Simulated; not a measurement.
**CHSi (doublet): HSE06, B2PLYP, RPA-PBE over a scan of the scale of all distances, 6-31G**

Aim: run CHSi (doublet) with these functionals over a scan of the scale of all distances, and hold them against the top wave-function level at the same points.

The runs use an electronic-structure code, Gaussian basis; 6-31G, all electrons in the functionals, frozen cores in the correlation of double hybrids and RPA.

The runs, in order: HSE06, B2PLYP, RPA-PBE, at 0.871; 1.000; 1.101; 1.312; 1.516; 1.747; 1.987; 2.447.

24 further runs of the same task are left out: 2 for a known fault of the program, 18 that didn't finish, 4 set aside as unsound or not needed.

## 1. What is computed

The geometry derives from a PBE0/def2-TZVP stationary point (not a proven minimum). All distances are scaled together.

3 atoms, charge 0, spin multiplicity 2.

Atoms are counted from 1 here; the program's logs count them from 0.

Bond lengths: Si1–C2 1.726 Å, Si1–H3 1.500 Å. Angles: C2–Si1–H3 180.0°.

As a file:

```xyz
3
charge 0, multiplicity 2
Si    0.0000    0.0000    0.0756
C     0.0000    0.0000   -1.6507
H     0.0000    0.0000    1.5751
```

No dispersion term is added. HSE06 is the plane-wave form.

The geometry shown and the zero of energy belong to the point 1.000. The yardstick, FCI, and other wave-function levels (R restricted, U unrestricted, valence and pair active spaces) come from earlier runs.

## 2. HSE06, 0.871

File in.yaml:

```yaml
crystal:
  periodic: [false, false, false]
  atoms:
    - {symbol: Si, position_ang: [0.000000, 0.000000, 0.065829]}
    - {symbol: C, position_ang: [0.000000, 0.000000, -1.437752]}
    - {symbol: H, position_ang: [0.000000, 0.000000, 1.371923]}
basis:
  gaussian: {orbitals: 6-31G}
magnetization: {spin_polarized: true, initial_magnetization: 1}
hamiltonian: {xc: {name: HSE06}}
```

Launch:

```bash
dft run in.yaml --threads 1 --pin off --events-out ev --progress --plain --max-ram 2393MiB
```

Log:

```text
Functional definition: HSE06
  name "HSE06"
  cite "Heyd, Scuseria & Ernzerhof, J. Chem. Phys. 118, 8207 (2003) doi:10.1063/1.1564060"
  cite "Krukau, Vydrov, Izmaylov & Scuseria, J. Chem. Phys. 125, 224106 (2006) doi:10.1063/1.2404663"
  cite "Heyd & Scuseria, J. Chem. Phys. 120, 7274 (2004) doi:10.1063/1.1668634"
  cite "Ernzerhof & Perdew, J. Chem. Phys. 109, 3313 (1998) doi:10.1063/1.476928"
  cite "Perdew, Burke & Ernzerhof, Phys. Rev. Lett. 77, 3865 (1996) doi:10.1103/PhysRevLett.77.3865"
  parent pbe
  parameter a = 0.25
  parameter omega = 0.11/bohr
  # The whole range is PBE's own exchange, as in plane waves. The composition of these papers is wPBEh.
  exchange = pbe_x - a*pbe_x_sr(omega) + a*exact_x_sr(omega)
  correlation = pbe_c
299 factors; integrals over basis functions are off by at most 1.1e-4 eV
48 factors; integrals over basis functions are off by at most 2.4e-7 eV
mean field evaluation 1: about -8908.6043 eV, gradient 3.3e1 eV
mean field evaluation 2: about -8864.4946 eV, gradient 6.6e1 eV
mean field evaluation 4: about -8915.4756 eV, gradient 2.3e0 eV
mean field evaluation 8: about -8915.5649 eV, gradient 1.9e-1 eV
mean field evaluation 16: about -8915.5660 eV, gradient 4.0e-4 eV
mean field evaluation 32: about -8915.4275 eV, gradient 2.7e0 eV
mean field -8916.45294830 eV, -327.6736020611 hartree, gradient 2.4e-5 eV, S^2 0.848432; 3 other end points of the search recorded, 0 dependent functions left out
reference -8916.45297622 eV, -327.6736030872 hartree; 11, 10 occupied and 13, 14 virtual orbitals, 299 factors
Total energy: -8916.45297622 eV, -327.6736030872 hartree
```

Run time: 2.2 s. Hardware: 1 thread of Arm Neoverse V1, shared host.

From the report: ⟨S²⟩ of the determinant 0.848 (pure doublet: 0.75).

## 3. HSE06, 1.000

File in.yaml:

```yaml
crystal:
  periodic: [false, false, false]
  atoms:
    - {symbol: Si, position_ang: [0.000000, 0.000000, 0.075579]}
    - {symbol: C, position_ang: [0.000000, 0.000000, -1.650691]}
    - {symbol: H, position_ang: [0.000000, 0.000000, 1.575112]}
basis:
  gaussian: {orbitals: 6-31G}
magnetization: {spin_polarized: true, initial_magnetization: 1}
hamiltonian: {xc: {name: HSE06}}
```

Launched as before.

Log (excerpt; [...] marks lines left out):

```text
Functional definition: HSE06
  name "HSE06"
  cite "Heyd, Scuseria & Ernzerhof, J. Chem. Phys. 118, 8207 (2003) doi:10.1063/1.1564060"
  cite "Krukau, Vydrov, Izmaylov & Scuseria, J. Chem. Phys. 125, 224106 (2006) doi:10.1063/1.2404663"
  cite "Heyd & Scuseria, J. Chem. Phys. 120, 7274 (2004) doi:10.1063/1.1668634"
  cite "Ernzerhof & Perdew, J. Chem. Phys. 109, 3313 (1998) doi:10.1063/1.476928"
  cite "Perdew, Burke & Ernzerhof, Phys. Rev. Lett. 77, 3865 (1996) doi:10.1103/PhysRevLett.77.3865"
  parent pbe
[...]
  # The whole range is PBE's own exchange, as in plane waves. The composition of these papers is wPBEh.
[...]
299 factors; integrals over basis functions are off by at most 1.6e-4 eV
49 factors; integrals over basis functions are off by at most 2.4e-7 eV
[...]
mean field -8917.58716083 eV, -327.7152836027 hartree, gradient 1.5e-5 eV, S^2 0.751790; 5 other end points of the search recorded, 0 dependent functions left out
reference -8917.58718813 eV, -327.7152846060 hartree; 11, 10 occupied and 13, 14 virtual orbitals, 299 factors
Total energy: -8917.58718813 eV, -327.7152846060 hartree
```

Wall time 1.7 s (1 thread of Arm Neoverse V1, shared host).

From the report: ⟨S²⟩ of the determinant 0.752 (pure doublet: 0.75).

## 4. HSE06, 1.101

File in.yaml:

```yaml
crystal:
  periodic: [false, false, false]
  atoms:
    - {symbol: Si, position_ang: [0.000000, 0.000000, 0.083212]}
    - {symbol: C, position_ang: [0.000000, 0.000000, -1.817411]}
    - {symbol: H, position_ang: [0.000000, 0.000000, 1.734198]}
basis:
  gaussian: {orbitals: 6-31G}
magnetization: {spin_polarized: true, initial_magnetization: 1}
hamiltonian: {xc: {name: HSE06}}
```

The command is unchanged.

Log (excerpt; [...] marks lines left out):

```text
Functional definition: HSE06
  name "HSE06"
  cite "Heyd, Scuseria & Ernzerhof, J. Chem. Phys. 118, 8207 (2003) doi:10.1063/1.1564060"
  cite "Krukau, Vydrov, Izmaylov & Scuseria, J. Chem. Phys. 125, 224106 (2006) doi:10.1063/1.2404663"
  cite "Heyd & Scuseria, J. Chem. Phys. 120, 7274 (2004) doi:10.1063/1.1668634"
  cite "Ernzerhof & Perdew, J. Chem. Phys. 109, 3313 (1998) doi:10.1063/1.476928"
  cite "Perdew, Burke & Ernzerhof, Phys. Rev. Lett. 77, 3865 (1996) doi:10.1103/PhysRevLett.77.3865"
  parent pbe
[...]
  # The whole range is PBE's own exchange, as in plane waves. The composition of these papers is wPBEh.
[...]
299 factors; integrals over basis functions are off by at most 1.8e-4 eV
49 factors; integrals over basis functions are off by at most 2.8e-7 eV
[...]
mean field -8917.35168863 eV, -327.7066301589 hartree, gradient 4.8e-6 eV, S^2 0.783379; 5 other end points of the search recorded, 0 dependent functions left out
reference -8917.35171522 eV, -327.7066311362 hartree; 11, 10 occupied and 13, 14 virtual orbitals, 299 factors
Total energy: -8917.35171522 eV, -327.7066311362 hartree
```

Run time: 2.2 s. Hardware: 1 thread of Arm Neoverse V1, shared host.

From the report: ⟨S²⟩ of the determinant 0.783 (pure doublet: 0.75).

From 1.000: +22.7 kJ/mol.

## 5. HSE06, 1.312

File in.yaml:

```yaml
crystal:
  periodic: [false, false, false]
  atoms:
    - {symbol: Si, position_ang: [0.000000, 0.000000, 0.099160]}
    - {symbol: C, position_ang: [0.000000, 0.000000, -2.165707]}
    - {symbol: H, position_ang: [0.000000, 0.000000, 2.066547]}
basis:
  gaussian: {orbitals: 6-31G}
magnetization: {spin_polarized: true, initial_magnetization: 1}
hamiltonian: {xc: {name: HSE06}}
```

The command is unchanged.

Log (excerpt; [...] marks lines left out):

```text
Functional definition: HSE06
  name "HSE06"
  cite "Heyd, Scuseria & Ernzerhof, J. Chem. Phys. 118, 8207 (2003) doi:10.1063/1.1564060"
  cite "Krukau, Vydrov, Izmaylov & Scuseria, J. Chem. Phys. 125, 224106 (2006) doi:10.1063/1.2404663"
  cite "Heyd & Scuseria, J. Chem. Phys. 120, 7274 (2004) doi:10.1063/1.1668634"
  cite "Ernzerhof & Perdew, J. Chem. Phys. 109, 3313 (1998) doi:10.1063/1.476928"
  cite "Perdew, Burke & Ernzerhof, Phys. Rev. Lett. 77, 3865 (1996) doi:10.1103/PhysRevLett.77.3865"
  parent pbe
[...]
  # The whole range is PBE's own exchange, as in plane waves. The composition of these papers is wPBEh.
[...]
299 factors; integrals over basis functions are off by at most 1.8e-4 eV
49 factors; integrals over basis functions are off by at most 3.4e-7 eV
[...]
mean field -8915.64705947 eV, -327.6439861929 hartree, gradient 1.8e-5 eV, S^2 1.497852; 14 other end points of the search recorded, 0 dependent functions left out
reference -8915.64708748 eV, -327.6439872223 hartree; 11, 10 occupied and 13, 14 virtual orbitals, 299 factors
Total energy: -8915.64708748 eV, -327.6439872223 hartree
```

Run time: 3.9 s. Hardware: 1 thread of Arm Neoverse V1, shared host.

From the report: ⟨S²⟩ of the determinant 1.498 (pure doublet: 0.75). The determinant is far from a pure spin state, so its energy mixes those of several spin states (harmless only where they are near-degenerate, as at dissociation).

From 1.000: +187.2 kJ/mol.

## 6. HSE06, 1.516

File in.yaml:

```yaml
crystal:
  periodic: [false, false, false]
  atoms:
    - {symbol: Si, position_ang: [0.000000, 0.000000, 0.114578]}
    - {symbol: C, position_ang: [0.000000, 0.000000, -2.502448]}
    - {symbol: H, position_ang: [0.000000, 0.000000, 2.387870]}
basis:
  gaussian: {orbitals: 6-31G}
magnetization: {spin_polarized: true, initial_magnetization: 1}
hamiltonian: {xc: {name: HSE06}}
```

Launched as before.

Log (excerpt; [...] marks lines left out):

```text
Functional definition: HSE06
  name "HSE06"
  cite "Heyd, Scuseria & Ernzerhof, J. Chem. Phys. 118, 8207 (2003) doi:10.1063/1.1564060"
  cite "Krukau, Vydrov, Izmaylov & Scuseria, J. Chem. Phys. 125, 224106 (2006) doi:10.1063/1.2404663"
  cite "Heyd & Scuseria, J. Chem. Phys. 120, 7274 (2004) doi:10.1063/1.1668634"
  cite "Ernzerhof & Perdew, J. Chem. Phys. 109, 3313 (1998) doi:10.1063/1.476928"
  cite "Perdew, Burke & Ernzerhof, Phys. Rev. Lett. 77, 3865 (1996) doi:10.1103/PhysRevLett.77.3865"
  parent pbe
[...]
  # The whole range is PBE's own exchange, as in plane waves. The composition of these papers is wPBEh.
[...]
299 factors; integrals over basis functions are off by at most 1.7e-4 eV
50 factors; integrals over basis functions are off by at most 3.3e-7 eV
[...]
mean field -8914.16959743 eV, -327.5896904644 hartree, gradient 2.6e-5 eV, S^2 1.892108; 12 other end points of the search recorded, 0 dependent functions left out
reference -8914.16962642 eV, -327.5896915297 hartree; 11, 10 occupied and 13, 14 virtual orbitals, 299 factors
Total energy: -8914.16962642 eV, -327.5896915297 hartree
```

Wall time 4.5 s (1 thread of Arm Neoverse V1, shared host).

From the report: ⟨S²⟩ of the determinant 1.892 (pure doublet: 0.75). The determinant is far from a pure spin state, so its energy mixes those of several spin states (harmless only where they are near-degenerate, as at dissociation).

From 1.000: +329.7 kJ/mol.

## 7. HSE06, 1.747

File in.yaml:

```yaml
crystal:
  periodic: [false, false, false]
  atoms:
    - {symbol: Si, position_ang: [0.000000, 0.000000, 0.132037]}
    - {symbol: C, position_ang: [0.000000, 0.000000, -2.883757]}
    - {symbol: H, position_ang: [0.000000, 0.000000, 2.751721]}
basis:
  gaussian: {orbitals: 6-31G}
magnetization: {spin_polarized: true, initial_magnetization: 1}
hamiltonian: {xc: {name: HSE06}}
```

Same command.

Log (excerpt; [...] marks lines left out):

```text
Functional definition: HSE06
  name "HSE06"
  cite "Heyd, Scuseria & Ernzerhof, J. Chem. Phys. 118, 8207 (2003) doi:10.1063/1.1564060"
  cite "Krukau, Vydrov, Izmaylov & Scuseria, J. Chem. Phys. 125, 224106 (2006) doi:10.1063/1.2404663"
  cite "Heyd & Scuseria, J. Chem. Phys. 120, 7274 (2004) doi:10.1063/1.1668634"
  cite "Ernzerhof & Perdew, J. Chem. Phys. 109, 3313 (1998) doi:10.1063/1.476928"
  cite "Perdew, Burke & Ernzerhof, Phys. Rev. Lett. 77, 3865 (1996) doi:10.1103/PhysRevLett.77.3865"
  parent pbe
[...]
  # The whole range is PBE's own exchange, as in plane waves. The composition of these papers is wPBEh.
[...]
299 factors; integrals over basis functions are off by at most 1.3e-4 eV
49 factors; integrals over basis functions are off by at most 9.5e-7 eV
[...]
mean field -8913.00234932 eV, -327.5467948875 hartree, gradient 1.9e-6 eV, S^2 2.223794; 40 other end points of the search recorded, 0 dependent functions left out
reference -8913.00237989 eV, -327.5467960110 hartree; 11, 10 occupied and 13, 14 virtual orbitals, 299 factors
Total energy: -8913.00237989 eV, -327.5467960110 hartree
```

Wall time 24 s (1 thread of Arm Neoverse V1, shared host).

From the report: ⟨S²⟩ of the determinant 2.224 (pure doublet: 0.75). The determinant is far from a pure spin state, so its energy mixes those of several spin states (harmless only where they are near-degenerate, as at dissociation).

From 1.000: +442.4 kJ/mol.

## 8. HSE06, 1.987

File in.yaml:

```yaml
crystal:
  periodic: [false, false, false]
  atoms:
    - {symbol: Si, position_ang: [0.000000, 0.000000, 0.150175]}
    - {symbol: C, position_ang: [0.000000, 0.000000, -3.279923]}
    - {symbol: H, position_ang: [0.000000, 0.000000, 3.129748]}
basis:
  gaussian: {orbitals: 6-31G}
magnetization: {spin_polarized: true, initial_magnetization: 1}
hamiltonian: {xc: {name: HSE06}}
```

The command is unchanged.

Log (excerpt; [...] marks lines left out):

```text
Functional definition: HSE06
  name "HSE06"
  cite "Heyd, Scuseria & Ernzerhof, J. Chem. Phys. 118, 8207 (2003) doi:10.1063/1.1564060"
  cite "Krukau, Vydrov, Izmaylov & Scuseria, J. Chem. Phys. 125, 224106 (2006) doi:10.1063/1.2404663"
  cite "Heyd & Scuseria, J. Chem. Phys. 120, 7274 (2004) doi:10.1063/1.1668634"
  cite "Ernzerhof & Perdew, J. Chem. Phys. 109, 3313 (1998) doi:10.1063/1.476928"
  cite "Perdew, Burke & Ernzerhof, Phys. Rev. Lett. 77, 3865 (1996) doi:10.1103/PhysRevLett.77.3865"
  parent pbe
[...]
  # The whole range is PBE's own exchange, as in plane waves. The composition of these papers is wPBEh.
[...]
299 factors; integrals over basis functions are off by at most 2.1e-4 eV
49 factors; integrals over basis functions are off by at most 9.3e-7 eV
[...]
mean field -8912.43510524 eV, -327.5259490521 hartree, gradient 1.3e-6 eV, S^2 2.407167; 35 other end points of the search recorded, 0 dependent functions left out
reference -8912.43513930 eV, -327.5259503038 hartree; 11, 10 occupied and 13, 14 virtual orbitals, 299 factors
Total energy: -8912.43513930 eV, -327.5259503038 hartree
```

Wall time 22 s (1 thread of Arm Neoverse V1, shared host).

From the report: ⟨S²⟩ of the determinant 2.407 (pure doublet: 0.75). The determinant is far from a pure spin state, so its energy mixes those of several spin states (harmless only where they are near-degenerate, as at dissociation).

From 1.000: +497.1 kJ/mol.

## 9. HSE06, 2.447

File in.yaml:

```yaml
crystal:
  periodic: [false, false, false]
  atoms:
    - {symbol: Si, position_ang: [0.000000, 0.000000, -0.184942]}
    - {symbol: C, position_ang: [0.000000, 0.000000, 4.039241]}
    - {symbol: H, position_ang: [0.000000, 0.000000, -3.854299]}
basis:
  gaussian: {orbitals: 6-31G}
magnetization: {spin_polarized: true, initial_magnetization: 1}
hamiltonian: {xc: {name: HSE06}}
```

The command is unchanged.

Log (excerpt; [...] marks lines left out):

```text
Functional definition: HSE06
  name "HSE06"
  cite "Heyd, Scuseria & Ernzerhof, J. Chem. Phys. 118, 8207 (2003) doi:10.1063/1.1564060"
  cite "Krukau, Vydrov, Izmaylov & Scuseria, J. Chem. Phys. 125, 224106 (2006) doi:10.1063/1.2404663"
  cite "Heyd & Scuseria, J. Chem. Phys. 120, 7274 (2004) doi:10.1063/1.1668634"
  cite "Ernzerhof & Perdew, J. Chem. Phys. 109, 3313 (1998) doi:10.1063/1.476928"
  cite "Perdew, Burke & Ernzerhof, Phys. Rev. Lett. 77, 3865 (1996) doi:10.1103/PhysRevLett.77.3865"
  parent pbe
[...]
  # The whole range is PBE's own exchange, as in plane waves. The composition of these papers is wPBEh.
[...]
300 factors; integrals over basis functions are off by at most 1.9e-4 eV
49 factors; integrals over basis functions are off by at most 1.5e-6 eV
[...]
mean field -8912.06010612 eV, -327.5121680885 hartree, gradient 1.0e-5 eV, S^2 2.707476; 49 other end points of the search recorded, 0 dependent functions left out
reference -8912.06014584 eV, -327.5121695483 hartree; 11, 10 occupied and 13, 14 virtual orbitals, 300 factors
Total energy: -8912.06014584 eV, -327.5121695483 hartree
```

Run time: 40 s. Hardware: 1 thread of Arm Neoverse V1, shared host.

From the report: ⟨S²⟩ of the determinant 2.707 (pure doublet: 0.75). The determinant is far from a pure spin state, so its energy mixes those of several spin states (harmless only where they are near-degenerate, as at dissociation).

From 1.000: +533.3 kJ/mol.

## 10. B2PLYP, 0.871

File in.yaml:

```yaml
crystal:
  periodic: [false, false, false]
  atoms:
    - {symbol: Si, position_ang: [0.000000, 0.000000, 0.065829]}
    - {symbol: C, position_ang: [0.000000, 0.000000, -1.437752]}
    - {symbol: H, position_ang: [0.000000, 0.000000, 1.371923]}
basis:
  gaussian: {orbitals: 6-31G}
magnetization: {spin_polarized: true, initial_magnetization: 1}
hamiltonian: {xc: {name: B2PLYP}}
correlation: {electrons: outside_noble_gas}
```

The command is unchanged.

Log (excerpt; [...] marks lines left out):

```text
Functional definition: B2PLYP
  name "B2PLYP"
  cite "Grimme, J. Chem. Phys. 124, 034108 (2006) doi:10.1063/1.2148954"
  cite "Becke, Phys. Rev. A 38, 3098 (1988) doi:10.1103/PhysRevA.38.3098"
  cite "Lee, Yang & Parr, Phys. Rev. B 37, 785 (1988) doi:10.1103/PhysRevB.37.785"
[...]
299 factors; integrals over basis functions are off by at most 1.1e-4 eV
[...]
mean field -8914.92883791 eV, -327.6175920373 hartree, gradient 2.6e-6 eV, S^2 0.984168; 3 other end points of the search recorded, 0 dependent functions left out
6 core orbitals not correlated: weight in the atoms' cores, before any rotation towards them, 1.000 or more for the frozen orbitals, at most 0.000 for the correlated occupied ones
reference -8914.92895332 eV, -327.6175962787 hartree; 5, 4 occupied and 13, 14 virtual orbitals, 299 factors
second order -4.59798245 eV of doubles, -0.00000000 eV of singles
Total energy: -8916.17040858 eV, -327.6632189181 hartree
```

Run time: 1.5 s. Hardware: 1 thread of Arm Neoverse V1, shared host.

From the report: ⟨S²⟩ of the determinant 0.984 (pure doublet: 0.75).

## 11. B2PLYP, 1.000

File in.yaml:

```yaml
crystal:
  periodic: [false, false, false]
  atoms:
    - {symbol: Si, position_ang: [0.000000, 0.000000, 0.075579]}
    - {symbol: C, position_ang: [0.000000, 0.000000, -1.650691]}
    - {symbol: H, position_ang: [0.000000, 0.000000, 1.575112]}
basis:
  gaussian: {orbitals: 6-31G}
magnetization: {spin_polarized: true, initial_magnetization: 1}
hamiltonian: {xc: {name: B2PLYP}}
correlation: {electrons: outside_noble_gas}
```

The command is unchanged.

Log (excerpt; [...] marks lines left out):

```text
Functional definition: B2PLYP
  name "B2PLYP"
  cite "Grimme, J. Chem. Phys. 124, 034108 (2006) doi:10.1063/1.2148954"
  cite "Becke, Phys. Rev. A 38, 3098 (1988) doi:10.1103/PhysRevA.38.3098"
  cite "Lee, Yang & Parr, Phys. Rev. B 37, 785 (1988) doi:10.1103/PhysRevB.37.785"
[...]
299 factors; integrals over basis functions are off by at most 1.6e-4 eV
[...]
mean field -8915.85722558 eV, -327.6517096548 hartree, gradient 2.0e-6 eV, S^2 0.769106; 6 other end points of the search recorded, 0 dependent functions left out
6 core orbitals not correlated: weight in the atoms' cores, before any rotation towards them, 1.000 or more for the frozen orbitals, at most 0.000 for the correlated occupied ones
reference -8915.85734318 eV, -327.6517139769 hartree; 5, 4 occupied and 13, 14 virtual orbitals, 299 factors
second order -5.63726178 eV of doubles, -0.00000000 eV of singles
Total energy: -8917.37940387 eV, -327.7076486752 hartree
```

It took 1.7 s on 1 thread of Arm Neoverse V1, shared host.

From the report: ⟨S²⟩ of the determinant 0.769 (pure doublet: 0.75).

## 12. B2PLYP, 1.101

File in.yaml:

```yaml
crystal:
  periodic: [false, false, false]
  atoms:
    - {symbol: Si, position_ang: [0.000000, 0.000000, 0.083212]}
    - {symbol: C, position_ang: [0.000000, 0.000000, -1.817411]}
    - {symbol: H, position_ang: [0.000000, 0.000000, 1.734198]}
basis:
  gaussian: {orbitals: 6-31G}
magnetization: {spin_polarized: true, initial_magnetization: 1}
hamiltonian: {xc: {name: B2PLYP}}
correlation: {electrons: outside_noble_gas}
```

The command is unchanged.

Log (excerpt; [...] marks lines left out):

```text
Functional definition: B2PLYP
  name "B2PLYP"
  cite "Grimme, J. Chem. Phys. 124, 034108 (2006) doi:10.1063/1.2148954"
  cite "Becke, Phys. Rev. A 38, 3098 (1988) doi:10.1103/PhysRevA.38.3098"
  cite "Lee, Yang & Parr, Phys. Rev. B 37, 785 (1988) doi:10.1103/PhysRevB.37.785"
[...]
299 factors; integrals over basis functions are off by at most 1.8e-4 eV
[...]
mean field -8915.63791093 eV, -327.6436499903 hartree, gradient 1.6e-6 eV, S^2 1.175315; 6 other end points of the search recorded, 0 dependent functions left out
6 core orbitals not correlated: weight in the atoms' cores, before any rotation towards them, 1.000 or more for the frozen orbitals, at most 0.000 for the correlated occupied ones
reference -8915.63802847 eV, -327.6436543099 hartree; 5, 4 occupied and 13, 14 virtual orbitals, 299 factors
second order -4.96431640 eV of doubles, -0.00000000 eV of singles
Total energy: -8916.97839390 eV, -327.6929118308 hartree
```

Wall time 1.9 s (1 thread of Arm Neoverse V1, shared host).

From the report: ⟨S²⟩ of the determinant 1.175 (pure doublet: 0.75).

From 1.000: +38.7 kJ/mol.

[end of part 1 of 2]
